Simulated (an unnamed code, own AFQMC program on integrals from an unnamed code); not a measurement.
# C₂H₆S (singlet): AFQMC on the coupled-cluster ladder as a free ligand, def2-SVP

Aim: compute C₂H₆S (singlet) with auxiliary-field quantum Monte Carlo on the same integrals as coupled cluster, and set the energies side by side.

Computed with the unnamed code, Gaussian basis, and an in-house AFQMC program on its integrals; all values are calculated. Level: def2-SVP, frozen cores.

Plan: PBE (unrestricted); r2SCAN (unrestricted); CCSD(T) on RHF; PBE0 (unrestricted); B3LYP (unrestricted); wB97M-V (unrestricted); B2PLYP (unrestricted); CCSDT(Q) on RHF; Phaseless AFQMC, CISD trial on RHF; Phaseless AFQMC, single-determinant trial on RHF; Free-projection AFQMC, CISD trial on RHF; UHF.

## (1) The geometry

The geometry is a PBE0/def2-SVP stationary point (not a proven minimum).

9 atoms, charge 0, spin multiplicity 1.

Atoms are counted from 1 here; the program's logs count them from 0.

Bond lengths: C1–S2 1.803 Å, C1–H4 1.101 Å, C1–H5 1.101 Å, C1–H6 1.099 Å, S2–C3 1.803 Å, C3–H7 1.101 Å, C3–H8 1.101 Å, C3–H9 1.099 Å. Angles: S2–C1–H4 111.6°, S2–C1–H5 111.7°, S2–C1–H6 107.0°, H4–C1–H5 109.4°, H4–C1–H6 108.5°, H5–C1–H6 108.5°, C1–S2–C3 99.8°, S2–C3–H7 111.7°, S2–C3–H8 111.6°, S2–C3–H9 107.0°, H7–C3–H8 109.5°, H7–C3–H9 108.5°, H8–C3–H9 108.4°.

## (2) PBE (unrestricted)

in.yaml reads:

```yaml
crystal:
  periodic: [false, false, false]
  atoms:
    - {symbol: C, position_ang: [0.797781, 1.007135, 1.602117]}
    - {symbol: S, position_ang: [1.233409, 0.361222, -0.024142]}
    - {symbol: C, position_ang: [1.438270, -1.383620, 0.382454]}
    - {symbol: H, position_ang: [-0.133300, 0.557732, 1.981584]}
    - {symbol: H, position_ang: [1.605743, 0.846469, 2.333138]}
    - {symbol: H, position_ang: [0.641381, 2.089043, 1.487472]}
    - {symbol: H, position_ang: [2.244196, -1.537842, 1.116858]}
    - {symbol: H, position_ang: [0.504056, -1.824099, 0.764576]}
    - {symbol: H, position_ang: [1.711364, -1.900640, -0.548356]}
basis:
  gaussian: {orbitals: def2-SVP}
magnetization: {spin_polarized: true, initial_magnetization: 0}
hamiltonian: {xc: {name: PBE}}
output: {orbitals: {seedname: orbitals}}
```

Command:

```bash
> dft run in.yaml --threads 1 --pin off --events-out ev --progress --plain --max-ram 8192MiB --backend cpu
```

Standard output:

```text
Functional definition: PBE
  name "PBE"
  cite "Perdew, Burke & Ernzerhof, Phys. Rev. Lett. 77, 3865 (1996) doi:10.1103/PhysRevLett.77.3865"
  parent pbe
  parameter kappa = 0.804
  parameter beta = 0.06672455060314922
  exchange = pbe_x(kappa = kappa, mu = beta*pi^2/3)
  correlation = pbe_c(beta = beta)
869 factors; their error is unknown
mean field evaluation 1: about -12985.3820 eV, gradient 4.3e1 eV
mean field evaluation 2: about -12972.4222 eV, gradient 6.2e1 eV
mean field evaluation 4: about -12994.3416 eV, gradient 1.7e0 eV
mean field evaluation 8: about -12994.3191 eV, gradient 3.0e-2 eV
mean field -12994.31913204 eV, -477.5324202365 hartree, gradient 9.4e-6 eV, S^2 0.000000; 0 other end points of the search recorded, 0 dependent functions left out
reference -12994.31916132 eV, -477.5324213127 hartree; 17, 17 occupied and 59, 59 virtual orbitals, 869 factors
Total energy: -12994.31916132 eV, -477.5324213127 hartree
```

Run time: 2.1 s. Hardware: 1 thread of AMD EPYC 7R13 (Zen 3), shared host; peak memory 0.71 GiB.

From the report: ⟨S²⟩ of the determinant 0.000 (pure singlet: 0.00).

## (3) r2SCAN (unrestricted)

Changes to in.yaml since step 2:

```diff
@@ -15,3 +15,2 @@
 magnetization: {spin_polarized: true, initial_magnetization: 0}
-hamiltonian: {xc: {name: PBE}}
-output: {orbitals: {seedname: orbitals}}
+hamiltonian: {xc: {name: r2SCAN}}
```

The command is unchanged.

Standard output:

```text
Functional definition: r2SCAN
  name "r2SCAN"
  cite "Furness, Kaplan, Ning, Perdew & Sun, J. Phys. Chem. Lett. 11, 8208 (2020) doi:10.1021/acs.jpclett.0c02405"
  cite "Furness, Kaplan, Ning, Perdew & Sun, J. Phys. Chem. Lett. 11, 9248 (2020) doi:10.1021/acs.jpclett.0c03077"
  parent r2scan
  parameter k0 = 0.174
  parameter k1 = 0.065
  parameter a1 = 4.9479
  exchange = r2scan_x(k0 = k0, k1 = k1, a1 = a1)
  correlation = r2scan_c
869 factors; their error is unknown
mean field evaluation 1: about -12993.2123 eV, gradient 3.7e1 eV
mean field evaluation 2: about -12986.9292 eV, gradient 4.9e1 eV
mean field evaluation 4: about -13000.0816 eV, gradient 1.0e0 eV
mean field evaluation 8: about -13000.0492 eV, gradient 1.0e-1 eV
mean field evaluation 16: about -13000.0493 eV, gradient 1.2e-5 eV
mean field -13000.04925986 eV, -477.7429985500 hartree, gradient 1.2e-5 eV, S^2 0.000000; 0 other end points of the search recorded, 0 dependent functions left out
reference -13000.04926907 eV, -477.7429988884 hartree; 17, 17 occupied and 59, 59 virtual orbitals, 869 factors
Total energy: -13000.04926907 eV, -477.7429988884 hartree
```

Wall time 4.3 s (1 thread of AMD EPYC 7R13 (Zen 3), shared host); peak memory 0.71 GiB.

From the report: ⟨S²⟩ of the determinant 0.000 (pure singlet: 0.00).

## (4) CCSD(T) on RHF

Changes to in.yaml since step 3:

```diff
@@ -14,3 +14,3 @@
   gaussian: {orbitals: def2-SVP}
-magnetization: {spin_polarized: true, initial_magnetization: 0}
-hamiltonian: {xc: {name: r2SCAN}}
+magnetization: {spin_polarized: false}
+correlation: {method: ccsd_t, electrons: outside_noble_gas, hamiltonian_folder: ham}
```

Command:

```bash
> dft run in.yaml --threads 1 --pin off --events-out ev --progress --plain --max-ram 24576MiB --backend cuda --devices 0, --max-vram 18GiB
```

Standard output (excerpt; [...] marks lines left out):

```text
Functional definition: HF
  name "HF"
  cite "Fock, Z. Phys. 61, 126 (1930) doi:10.1007/BF01340294"
  parent pbe
[...]
766 factors; integrals over basis functions are off by at most 1.2e-3 eV
[...]
mean field -12968.08258977 eV, -476.5682450919 hartree, gradient 2.8e-6 eV, S^2 0.000000; 0 other end points of the search recorded, 0 dependent functions left out
7 core orbitals not correlated: weight in the atoms' cores, before any rotation towards them, 1.000 or more for the frozen orbitals, at most 0.000 for the correlated occupied ones
reference -12968.08258977 eV, -476.5682450919 hartree; 10, 10 occupied and 59, 59 virtual orbitals, 766 factors
second order -11.62176237 eV of doubles, -0.00000000 eV of singles
cycle   1  -12.49818738 eV  change   -8.8e-1 eV  update   7.0e-2
[...]
cycle   8  -12.89490043 eV  change    6.1e-7 eV  update   1.4e-5
perturbative correction -0.36376434 eV, -0.0133680928 hartree
Total energy: -12981.34125454 eV, -477.0554920351 hartree
```

Run time: 9 s. Hardware: 1 × NVIDIA H100 80GB HBM3 with 1 thread of AMD EPYC 7R13 (Zen 3), shared host; peak host memory 0.78 GiB.

From the report: correlation -13.2587 eV; T1 0.008; largest double amplitude 0.03.

This run also writes the integrals to the folder ham.

## (5) PBE0 (unrestricted)

Changes to in.yaml since step 4:

```diff
@@ -14,3 +14,4 @@
   gaussian: {orbitals: def2-SVP}
-magnetization: {spin_polarized: false}
-correlation: {method: ccsd_t, electrons: outside_noble_gas, hamiltonian_folder: ham}
+magnetization: {spin_polarized: true, initial_magnetization: 0}
+hamiltonian: {xc: {name: PBE0}}
+output: {orbitals: {seedname: orbitals}}
```

Command:

```bash
> dft run in.yaml --threads 1 --pin off --events-out ev --progress --plain --max-ram 8192MiB --backend cpu
```

Standard output:

```text
Functional definition: PBE0
  name "PBE0"
  cite "Adamo & Barone, J. Chem. Phys. 110, 6158 (1999) doi:10.1063/1.478522"
  cite "Perdew, Burke & Ernzerhof, Phys. Rev. Lett. 77, 3865 (1996) doi:10.1103/PhysRevLett.77.3865"
  parent pbe
  parameter a = 0.25
  parameter kappa = 0.804
  parameter beta = 0.06672455060314922
  exchange = (1 - a)*pbe_x(kappa = kappa, mu = beta*pi^2/3) + a*exact_x
  correlation = pbe_c(beta = beta)
766 factors; integrals over basis functions are off by at most 1.2e-3 eV
mean field evaluation 1: about -12991.0344 eV, gradient 3.1e1 eV
mean field evaluation 2: about -12989.4987 eV, gradient 3.4e1 eV
mean field evaluation 4: about -12995.6058 eV, gradient 4.4e-1 eV
mean field evaluation 8: about -12995.7693 eV, gradient 6.1e-2 eV
mean field -12995.76934892 eV, -477.5857147239 hartree, gradient 3.1e-5 eV, S^2 0.000000; 0 other end points of the search recorded, 0 dependent functions left out
reference -12995.76937171 eV, -477.5857155614 hartree; 17, 17 occupied and 59, 59 virtual orbitals, 766 factors
Total energy: -12995.76937171 eV, -477.5857155614 hartree
```

Run time: 2.9 s. Hardware: 1 thread of AMD EPYC 7R13 (Zen 3), shared host; peak memory 0.71 GiB.

From the report: ⟨S²⟩ of the determinant 0.000 (pure singlet: 0.00).

## (6) B3LYP (unrestricted)

Changes to in.yaml since step 5:

```diff
@@ -15,3 +15,2 @@
 magnetization: {spin_polarized: true, initial_magnetization: 0}
-hamiltonian: {xc: {name: PBE0}}
-output: {orbitals: {seedname: orbitals}}
+hamiltonian: {xc: {name: B3LYP}}
```

Same command.

Standard output (excerpt; [...] marks lines left out):

```text
Functional definition: B3LYP
  name "B3LYP"
  cite "Stephens, Devlin, Chabalowski & Frisch, J. Phys. Chem. 98, 11623 (1994) doi:10.1021/j100096a001"
  cite "Becke, Phys. Rev. A 38, 3098 (1988) doi:10.1103/PhysRevA.38.3098"
  cite "Lee, Yang & Parr, Phys. Rev. B 37, 785 (1988) doi:10.1103/PhysRevB.37.785"
  cite "Vosko, Wilk & Nusair, Can. J. Phys. 58, 1200 (1980) doi:10.1139/p80-159"
[...]
766 factors; integrals over basis functions are off by at most 1.2e-3 eV
[...]
mean field -13002.80801561 eV, -477.8443809538 hartree, gradient 2.1e-5 eV, S^2 0.000000; 0 other end points of the search recorded, 0 dependent functions left out
reference -13002.80822322 eV, -477.8443885834 hartree; 17, 17 occupied and 59, 59 virtual orbitals, 766 factors
Total energy: -13002.80822322 eV, -477.8443885834 hartree
```

It took 2.8 s on 1 thread of AMD EPYC 7R13 (Zen 3), shared host; peak memory 0.71 GiB.

From the report: ⟨S²⟩ of the determinant 0.000 (pure singlet: 0.00).

## (7) wB97M-V (unrestricted)

Changes to in.yaml since step 6:

```diff
@@ -15,2 +15,3 @@
 magnetization: {spin_polarized: true, initial_magnetization: 0}
-hamiltonian: {xc: {name: B3LYP}}
+hamiltonian: {xc: {name: wB97M-V}}
+output: {orbitals: {seedname: orbitals}}
```

Launched as before.

Standard output (excerpt; [...] marks lines left out):

```text
Functional definition: wB97M-V
  name "wB97M-V"
  cite "Mardirossian & Head-Gordon, J. Chem. Phys. 144, 214110 (2016) doi:10.1063/1.4952647"
  cite "Becke, J. Chem. Phys. 107, 8554 (1997) doi:10.1063/1.475007"
  cite "Vydrov & Van Voorhis, J. Chem. Phys. 133, 244103 (2010) doi:10.1063/1.3521275"
  # Of w^i u^j: cxij and so on, Table III.
[...]
  gx(w, u) = 1 - cx + cx01*u + cx10*w
  gss(w, u) = css00 + css04*u^4 + css10*w + css20*w^2 + css43*w^4*u^3
  gos(w, u) = cos00 + cos10*w + (cos20 + cos21*u)*w^2 + (cos60 + cos61*u)*w^6
[...]
      + integral(e_c_pw_mod_opposite_spin*gos(b97_w_opposite, b97_u_opposite)) + vv10(b, c)
766 factors; integrals over basis functions are off by at most 1.2e-3 eV
231 factors; integrals over basis functions are off by at most 8.7e-6 eV
[...]
mean field -13000.01508365 eV, -477.7417425973 hartree, gradient 2.8e-5 eV, S^2 0.000000; 0 other end points of the search recorded, 0 dependent functions left out
reference -13000.01511836 eV, -477.7417438731 hartree; 17, 17 occupied and 59, 59 virtual orbitals, 766 factors
Total energy: -13000.01511836 eV, -477.7417438731 hartree
```

Run time: 9.5 s. Hardware: 1 thread of AMD EPYC 7R13 (Zen 3), shared host; peak memory 0.71 GiB.

From the report: ⟨S²⟩ of the determinant 0.000 (pure singlet: 0.00).

## (8) B2PLYP (unrestricted)

Changes to in.yaml since step 7:

```diff
@@ -15,3 +15,3 @@
 magnetization: {spin_polarized: true, initial_magnetization: 0}
-hamiltonian: {xc: {name: wB97M-V}}
-output: {orbitals: {seedname: orbitals}}
+hamiltonian: {xc: {name: B2PLYP}}
+correlation: {electrons: outside_noble_gas}
```

Launched as before.

Standard output (excerpt; [...] marks lines left out):

```text
Functional definition: B2PLYP
  name "B2PLYP"
  cite "Grimme, J. Chem. Phys. 124, 034108 (2006) doi:10.1063/1.2148954"
  cite "Becke, Phys. Rev. A 38, 3098 (1988) doi:10.1103/PhysRevA.38.3098"
  cite "Lee, Yang & Parr, Phys. Rev. B 37, 785 (1988) doi:10.1103/PhysRevB.37.785"
[...]
766 factors; integrals over basis functions are off by at most 1.2e-3 eV
[...]
mean field -12991.76271969 eV, -477.4384738154 hartree, gradient 1.8e-6 eV, S^2 0.000000; 0 other end points of the search recorded, 0 dependent functions left out
7 core orbitals not correlated: weight in the atoms' cores, before any rotation towards them, 1.000 or more for the frozen orbitals, at most 0.000 for the correlated occupied ones
reference -12991.76285534 eV, -477.4384788006 hartree; 10, 10 occupied and 59, 59 virtual orbitals, 766 factors
second order -14.20550552 eV of doubles, -0.00000000 eV of singles
Total energy: -12995.59834183 eV, -477.5794303294 hartree
```

It took 3 s on 1 thread of AMD EPYC 7R13 (Zen 3), shared host; peak memory 0.71 GiB.

From the report: ⟨S²⟩ of the determinant 0.000 (pure singlet: 0.00).

[end of part 1 of 2]
